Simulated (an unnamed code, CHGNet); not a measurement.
Zinc-blende InSb, enthalpy of formation

Reference value: -0.16 eV/atom (measured, 298 K, no zero-point or thermal correction; as tabulated in Zhang et al. (2018), doi:10.1038/s41524-018-0065-z).

```csv
level (code),value (eV/atom),difference (eV/atom)
CHGNet-r²SCAN,-0.250,-0.090
LDA (unnamed code),-0.087,+0.073
PBE (unnamed code),-0.126,+0.034
PBE-D4 (unnamed code),-0.041,+0.119
r²SCAN-D4 (unnamed code),-0.225,-0.065
HSE06 (unnamed code),-0.225,-0.065
PBE0 (unnamed code),-0.249,-0.089
r²SCANh (unnamed code),-0.282,-0.122
Hartree–Fock (unnamed code),-0.701,-0.541
```

Once the reference is moved by up to 0.030 eV/atom (a margin picked here for doubts on the reference and the settings, and for temperature and zero-point motion) and values within 0.010 eV/atom count as equal, the nearest can be PBE (+0.034 eV/atom), r²SCAN-D4 (-0.065 eV/atom) or HSE06 (-0.065 eV/atom). Farthest off among them: Hartree–Fock (-0.541 eV/atom).

The measured value isn't corrected to a static lattice, so vibrations enter the comparison.  Density-functional levels without +SOC have no spin–orbit coupling, which shifts binding energies of heavy elements. HSE06: exact exchange on metals is sensitive to the k mesh and can open a false gap. HSE06: the run warned that the count of filled bands differs between k points. Each level is taken at its own relaxed cell. Under Hartree–Fock, the layers of the antimony reference drift apart (c = 23.9 Å, against 11.8 Å under PBE0) and it opens a gap of 6.6 eV, so that level's value is against nearly separate layers, not the real semimetal. Cutoffs differ between the levels. The unnamed code's density-functional and Hartree–Fock values are scalar-relativistic unless marked +SOC, with PAW data made under PBE.

Machine-learned potentials (CHGNet-r²SCAN) are trained on DFT data: a solid inside that data is no test of them.

Differences are worked out from the printed values.

The unnamed code is an electronic-structure program.
